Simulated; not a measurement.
Task: Pd (fcc (Cu type), space group No. 225) is relaxed with the unnamed program at the PBEsol level (PAW). What lattice parameters of the conventional cell result?

Result: a = 3.875 Å.

Measured, for comparison: a (Å) 3.876 [static lattice; 0 K; as given in Daniel Mejia-Rodriguez, S. B. Trickey, Physical review. B. (2018), arXiv:1807.09216] against 3.875. The calculation is for a static lattice.

Space group Fm-3m (fcc (Cu type)). The cell was relaxed with PBEsol under the symmetry of its start. The run is not spin-polarised.

Potentials: the earlier of the program's two PAW sets. The files were generated under PBE; for other functionals the program regenerates the frozen cores, and for LDA and PBEsol the local potential too.
